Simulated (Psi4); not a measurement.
**A workflow on C3H6Cl2 (2,2-dichloropropane)**

Aim: a geometry optimisation (BP86-D3(BJ)/3-21G), then the harmonic vibrations, then the vertical excitations (TDA-BP86/3-21G) of C3H6Cl2 (2,2-dichloropropane). 

Program for the calculation: Psi4 1.11.

**What was measured.**

NIST CCCBDB quotes, for the gas: dipole moment 2.27 D.

The runs below are set against these values where they give the same quantity.

## Step 1: The structure to begin with

C3H6Cl2 has 11 atoms, charge 0, and is taken as a singlet. SMILES: `CC(C)(Cl)Cl`. Geometry: relaxed at PBE0-D4/def2-TZVP. The run starts from this shape.

Bond lengths: C1–C2 1.510 Å, C2–C3 1.510 Å, C2–Cl4 1.794 Å, C2–Cl5 1.794 Å, C1–H6 1.092 Å, C1–H7 1.092 Å, C1–H8 1.089 Å, C3–H9 1.092 Å, C3–H10 1.089 Å, C3–H11 1.092 Å. Some angles: C1–C2–C3 113.5°, C1–C2–Cl4 108.8°, C1–C2–Cl5 108.7°, C3–C2–Cl4 108.8°, C3–C2–Cl5 108.7°, Cl4–C2–Cl5 108.2°, C2–C1–H6 109.5°, C2–C1–H7 109.4°, C2–C1–H8 110.7°, C2–C3–H9 109.5°.

## Step 2: A geometry optimisation at BP86-D3(BJ)/3-21G (density fitting) (run 1)

Input file calc.inp:

```
memory 1.6 GB

molecule geom {
  0 1
  C     -2.27621291    -0.06793565     0.91596915
  C     -0.11323239     0.46513719    -0.86694965
  C      2.40734101    -0.47080637     0.08806124
  Cl    -0.76711542    -1.01381917    -3.84636745
  Cl     0.08602033     3.81195554    -1.36838848
  H     -1.91587993     0.85122713     2.72729054
  H     -2.43818134    -2.10332187     1.21023730
  H     -4.04756659     0.64101400     0.14509317
  H      2.84267721     0.44198804     1.88607895
  H      3.90188760    -0.04285899    -1.26018276
  H      2.32028132    -2.51261765     0.36917690
  units au
}

set reference rks
set geom_maxiter 60

opt("bp86-d3bj/3-21G")
```

On the command line:

```bash
$ psi4 -i calc.inp -o calc.out -n 1
```

calc.out:

```text
[...]
  Running in c1 symmetry.
[...]
  Nuclear repulsion =  296.681293606636018
[...]
  Multiplicity = 1
[...]
  Nalpha       = 29
  Nbeta        = 29
[...]
    Number of basis functions: 65
[...]
   @DF-RKS iter   1: -1033.07698276917768    1.44793e-02   1.14667e-02 DIIS/ADIIS
[...]
   @DF-RKS iter   7: -1033.36033106861851   -4.09273e-12   4.98501e-09 DIIS
[...]
  @DF-RKS Final Energy: -1033.36033106861851
   => Energetics <=
    Nuclear Repulsion Energy =            286.4051326513053937
    One-Electron Energy =               -1992.4884281645165629
    Two-Electron Energy =                 747.5880811242474238
    DFT Exchange-Correlation Energy =     -74.8482616313043394
    Empirical Dispersion Energy =          -0.0168550483504680
    VV10 Nonlocal Energy =                  0.0000000000000000
    Total Energy =                      -1033.3603310686185068
[...]
 Multipole Moments:
 ------------------------------------------------------------------------------------
     Multipole            Electronic (a.u.)      Nuclear  (a.u.)        Total (a.u.)
 ------------------------------------------------------------------------------------
 L = 1.  Multiply by 2.5417464519 to convert [e a0] to [Debye]
 Dipole X            :         -0.9484298            1.0887603            0.1403305
 Dipole Y            :          3.8960831           -4.4725648           -0.5764817
 Dipole Z            :         -7.2612187            8.3356018            1.0743831
 Magnitude           :                                                    1.2273235
[...]
  -Total Gradient:
     Atom            X                  Y                   Z
    ------   -----------------  -----------------  -----------------
       1       -0.000183978985    -0.000058415144     0.000177234895
       2       -0.000030702421     0.000124508400    -0.000233990851
       3        0.000221054494    -0.000093238874     0.000105676171
       4        0.000027550793     0.000073854468     0.000119927403
       5       -0.000010691154    -0.000141655879     0.000008461505
       6        0.000011760297    -0.000008280039    -0.000063410870
       7        0.000022291246     0.000051652862    -0.000032721943
       8        0.000041567914    -0.000012610390     0.000010029494
       9       -0.000033862911    -0.000004371091    -0.000055353143
      10       -0.000037185751    -0.000005857930     0.000023954121
      11       -0.000023215070     0.000055562924    -0.000024677210
[...]
```

On the terminal:

```text
Optimizer: Optimization complete!
```

Run time: 31 s. Hardware: 1 thread of AMD EPYC 7B13 (Zen 3), shared host; peak memory 0.64 GiB.

Steps, from the record of the run:

```tsv
step	energy from the first frame kept (eV)	largest force (eV/Å)
0	0.0000	2.1857
1	-0.2131	1.0286
2	-0.2324	0.3223
3	-0.2349	0.0607
4	-0.2351	0.0137
```

After the run. Bond lengths: C1–C2 1.517 Å, C2–C3 1.517 Å, C2–Cl4 1.902 Å, C2–Cl5 1.902 Å, C1–H6 1.104 Å, C1–H7 1.104 Å, C1–H8 1.100 Å, C3–H9 1.104 Å, C3–H10 1.100 Å, C3–H11 1.104 Å. Some angles: C1–C2–C3 116.2°, C1–C2–Cl4 108.3°, C1–C2–Cl5 108.3°, C3–C2–Cl4 108.3°, C3–C2–Cl5 108.3°, Cl4–C2–Cl5 107.2°, C2–C1–H6 109.1°, C2–C1–H7 109.1°, C2–C1–H8 110.6°, C2–C3–H9 109.1°.

## Step 3: Vibrational wavenumbers at BP86-D3(BJ)/3-21G (density fitting) (run 2)

Input file c3h6cl2.inp:

```
memory 1.6 GB

molecule geom {
  C     -1.226055    -0.047504     0.514672
  C     -0.053605     0.220239    -0.410443
  C      1.302140    -0.264981     0.067760
  Cl    -0.420584    -0.595433    -2.089529
  Cl     0.055264     2.096213    -0.707453
  H     -1.041602     0.448425     1.483679
  H     -1.321776    -1.136392     0.669926
  H     -2.159111     0.340957     0.079375
  H      1.543396     0.226062     1.026726
  H      2.081934    -0.023860    -0.670319
  H      1.263222    -1.358755     0.212973
}

set {
  t                          400.0
  rotational_symmetry_number 2
}

energy_value, wavefunction = frequency('bp86-d3bj/3-21G', return_wfn=True)
print_variables()
```

On the command line:

```bash
$ psi4 -i c3h6cl2.inp -o c3h6cl2.out -n 1
```

c3h6cl2.out:

```text
[...]
  Running in c1 symmetry.
[...]
  Nuclear repulsion =  286.405150459016568
[...]
  Multiplicity = 1
[...]
  Nalpha       = 29
  Nbeta        = 29
[...]
    Number of basis functions: 65
[...]
   @DF-RKS iter   1: -1033.09908285705615   -2.43542e-01   1.11696e-02 DIIS/ADIIS
[...]
   @DF-RKS iter  11: -1033.36032926780899   -6.13909e-12   1.73629e-09 DIIS
[...]
  @DF-RKS Final Energy: -1033.36032926780899
   => Energetics <=
    Nuclear Repulsion Energy =            286.4109479733772901
    One-Electron Energy =               -1992.4994519418853542
    Two-Electron Energy =                 747.5937958771456806
    DFT Exchange-Correlation Energy =     -74.8487658600341916
    Empirical Dispersion Energy =          -0.0168553164124231
    VV10 Nonlocal Energy =                  0.0000000000000000
    Total Energy =                      -1033.3603292678089929
[...]
  -Total Gradient:
     Atom            X                  Y                   Z
    ------   -----------------  -----------------  -----------------
       1       -0.000192103148    -0.000054261780     0.000176579301
       2       -0.000068540165     0.000075257996    -0.000199284336
       3        0.000666444202    -0.000060981305    -0.000309199706
       4        0.000026418342     0.000075127531     0.000125823281
       5       -0.000006524048    -0.000150079991     0.000006509988
       6        0.000010574618    -0.000006803429    -0.000062447465
       7        0.000021596297     0.000051729505    -0.000034495626
       8        0.000039746682    -0.000012701626     0.000013031916
       9        0.000037290088     0.000120229409    -0.000133021147
      10       -0.000511448324    -0.000238747509     0.000667589055
      11       -0.000018833463     0.000182252674    -0.000215770927
[...]
  ==> Harmonic Vibrational Analysis <==
[...]
  Freq [cm^-1]                 227.6219            269.1309            274.1172
[...]
  IR activ [km/mol]             1.6345              0.0000              0.0000
[...]
  Freq [cm^-1]                 295.3758            341.7835            348.8341
[...]
  IR activ [km/mol]             0.0047              4.3337              2.2349
[...]
  Freq [cm^-1]                1410.4490           1423.7532           1482.8412
[...]
  IR activ [km/mol]            31.1128             11.1453              7.3538
[...]
  Freq [cm^-1]                1488.7626           1499.9435           1512.0285
[...]
  IR activ [km/mol]             0.0000              2.2562             10.5410
[...]
  Freq [cm^-1]                2988.9612           2993.5796           3059.8542
[...]
  Freq [cm^-1]                3066.1680           3092.4655           3093.5397
[...]
```

On the terminal:

```text
Warning: used thermodynamics relations inappropriate for low-frequency modes: ['227.6219' '269.1309' '274.1172' '295.3758' '341.7835' '348.8341'
 '361.3589' '512.3955' '595.0569']
```

Wall time 6.3 min (1 thread of AMD EPYC 7B13 (Zen 3), shared host); peak memory 0.64 GiB.

## Step 4: The vertical excitations at TDA-BP86/3-21G (density fitting, save jk yes) (run 3)

Input file c3h6cl2.sdf:

```

     RDKit          3D

 11 10  0  0  0  0  0  0  0  0999 V2000
   -1.2261   -0.0475    0.5147 C   0  0  0  0  0  0  0  0  0  0  0  0
   -0.0536    0.2202   -0.4104 C   0  0  0  0  0  0  0  0  0  0  0  0
    1.3021   -0.2650    0.0678 C   0  0  0  0  0  0  0  0  0  0  0  0
   -0.4206   -0.5954   -2.0895 Cl  0  0  0  0  0  0  0  0  0  0  0  0
    0.0553    2.0962   -0.7075 Cl  0  0  0  0  0  0  0  0  0  0  0  0
   -1.0416    0.4484    1.4837 H   0  0  0  0  0  0  0  0  0  0  0  0
   -1.3218   -1.1364    0.6699 H   0  0  0  0  0  0  0  0  0  0  0  0
   -2.1591    0.3410    0.0794 H   0  0  0  0  0  0  0  0  0  0  0  0
    1.5434    0.2261    1.0267 H   0  0  0  0  0  0  0  0  0  0  0  0
    2.0819   -0.0239   -0.6703 H   0  0  0  0  0  0  0  0  0  0  0  0
    1.2632   -1.3588    0.2130 H   0  0  0  0  0  0  0  0  0  0  0  0
  2  1  1  0
  3  2  1  0
  4  2  1  0
  5  2  1  0
  6  1  1  0
  7  1  1  0
  8  1  1  0
  9  3  1  0
 10  3  1  0
 11  3  1  0
M  END
$$$$
```

Input file c3h6cl2.py:

```python
import psi4
from rdkit import Chem

psi4.set_memory('1600 MB')
psi4.set_num_threads(1)
psi4.core.set_output_file('output.dat', False)

rd = Chem.SDMolSupplier('c3h6cl2.sdf', removeHs=False, sanitize=False)[0]
xyz = rd.GetConformer().GetPositions()
atoms = '\n'.join(f'{a.GetSymbol()} {x:.4f} {y:.4f} {z:.4f}' for a, (x, y, z) in zip(rd.GetAtoms(), xyz))
geom = psi4.geometry('0 1\n' + atoms + '\nsymmetry c1')

psi4.set_options(dict(basis='3-21G', save_jk=True))

from psi4.driver.procrouting.response.scf_response import tdscf_excitations
energy_value, wavefunction = psi4.energy('bp86', molecule=geom, return_wfn=True)
states = tdscf_excitations(wavefunction, states=4, tda=True)
for k, s in enumerate(states, 1):
    print(f"root {k}: {s['EXCITATION ENERGY'] * 27.211386:.4f} eV  f = {s['OSCILLATOR STRENGTH (LEN)']:.4f}  {s['SYMMETRY']}")
print(f'bp86 energy: {energy_value:.10f} Eh')
```

On the command line:

```bash
$ python c3h6cl2.py
```

output.dat:

```text
[...]
  Running in c1 symmetry.
[...]
  Nuclear repulsion =  286.405995628282653
[...]
  Multiplicity = 1
[...]
  Nalpha       = 29
  Nbeta        = 29
[...]
    Number of basis functions: 65
[...]
   @DF-RKS iter   1: -1033.08222634812591   -2.43528e-01   1.11697e-02 ADIIS/DIIS
[...]
   @DF-RKS iter   8: -1033.34347590296034   -1.05160e-08   2.82530e-07 DIIS
[...]
    Orbital Energies [Eh]
    ---------------------
    Doubly Occupied:
       1A   -100.013831     2A   -100.013576     3A    -10.000282
       4A     -9.879978     5A     -9.879558     6A     -9.108344
       7A     -9.107368     8A     -6.947242     9A     -6.947172
      10A     -6.933389    11A     -6.933143    12A     -6.933014
      13A     -6.932924    14A     -0.827774    15A     -0.738474
      16A     -0.700111    17A     -0.665606    18A     -0.526530
      19A     -0.444751    20A     -0.436415    21A     -0.420479
      22A     -0.381849    23A     -0.352161    24A     -0.352141
      25A     -0.339820    26A     -0.285072    27A     -0.270671
      28A     -0.267461    29A     -0.258434
[...]
  @DF-RKS Final Energy: -1033.34347590296034
   => Energetics <=
    Nuclear Repulsion Energy =            286.4059956282826533
    One-Electron Energy =               -1992.4901494936284507
    Two-Electron Energy =                 747.5889490868680696
    DFT Exchange-Correlation Energy =     -74.8482711244825936
    Empirical Dispersion Energy =           0.0000000000000000
    VV10 Nonlocal Energy =                  0.0000000000000000
    Total Energy =                      -1033.3434759029603356
[...]
 Multipole Moments:
 ------------------------------------------------------------------------------------
     Multipole            Electronic (a.u.)      Nuclear  (a.u.)        Total (a.u.)
 ------------------------------------------------------------------------------------
 L = 1.  Multiply by 2.5417464519 to convert [e a0] to [Debye]
 Dipole X            :         -0.9483484            1.0886950            0.1403467
 Dipole Y            :          3.8960662           -4.4726201           -0.5765539
 Dipole Z            :         -7.2612475            8.3356304            1.0743829
 Magnitude           :                                                    1.2273590
[...]
                                    Excitation Energy         Total Energy        Oscillator Strength             Rotatory Strength
[...]
Excited State    1 (1 A):   0.20724 au   219.85 nm f = 0.0234
[...]
Excited State    2 (1 A):   0.20835 au   218.69 nm f = 0.0001
[...]
Excited State    3 (1 A):   0.21042 au   216.54 nm f = 0.0000
[...]
Excited State    4 (1 A):   0.22147 au   205.73 nm f = 0.0000
[...]
```

Standard output:

```text
root 1: 5.6394 eV  f = 0.0234  A
root 2: 5.6694 eV  f = 0.0001  A
root 3: 5.7257 eV  f = 0.0000  A
root 4: 6.0265 eV  f = 0.0000  A
bp86 energy: -1033.3434759030 Eh
```

Run time: 15 s. Hardware: 1 thread of AMD EPYC 7B13 (Zen 3), shared host; peak memory 0.62 GiB.

The roots found:

```tsv
excited state	energy (eV)	strength	label
1	5.639	0.0234	A 1
2	5.669	0.0001	A 1
3	5.726	0.0000	A 1
4	6.027	0.0000	A 1
```

## Step 5: Outcome

```
                                                                        quantity             value
                               run 1, BP86-D3(BJ)/3-21G: total energy at the end    -1033.36033 Eh
                                         run 1, BP86-D3(BJ)/3-21G: dipole moment            3.12 D
                                           run 1, BP86-D3(BJ)/3-21G: HOMO energy          -7.03 eV
                                           run 1, BP86-D3(BJ)/3-21G: LUMO energy          -1.82 eV
                                         run 1, BP86-D3(BJ)/3-21G: HOMO–LUMO gap           5.21 eV
                                     run 1, BP86-D3(BJ)/3-21G: dispersion energy     -44.25 kJ/mol
                            run 2, BP86-D3(BJ)/3-21G: lowest harmonic wavenumber          228 cm⁻¹
                           run 2, BP86-D3(BJ)/3-21G: highest harmonic wavenumber         3094 cm⁻¹
                                     run 2, BP86-D3(BJ)/3-21G: zero-point energy      219.7 kJ/mol
run 2, BP86-D3(BJ)/3-21G: ideal-gas entropy at 400 K (symmetry number 2 as used)  85.6 cal/(mol K)
                        run 3, TDA-BP86/3-21G: ground-state or mean-field energy    -1033.34348 Eh
                   run 3, TDA-BP86/3-21G: dipole moment (BP86 Kohn–Sham density)            3.12 D
                    run 3, TDA-BP86/3-21G: HOMO energy (BP86 Kohn–Sham orbitals)          -7.03 eV
                    run 3, TDA-BP86/3-21G: LUMO energy (BP86 Kohn–Sham orbitals)          -1.82 eV
                  run 3, TDA-BP86/3-21G: HOMO–LUMO gap (BP86 Kohn–Sham orbitals)           5.21 eV
                                 run 3, TDA-BP86/3-21G: lowest excitation energy           5.64 eV
```

The optimisation (run 1, BP86-D3(BJ)/3-21G) took 5 steps and changed the energy by -0.235 eV. All 27 modes (run 2, BP86-D3(BJ)/3-21G) are real, so the shape is a minimum at this level. At BP86-D3(BJ)/3-21G: The measured dipole moment is 2.27 D (NIST CCCBDB); the computed value is 0.85 D (37 %) too high. The brightest of the 4 transitions from the ground state lies at 5.64 eV (220 nm, f = 0.023).
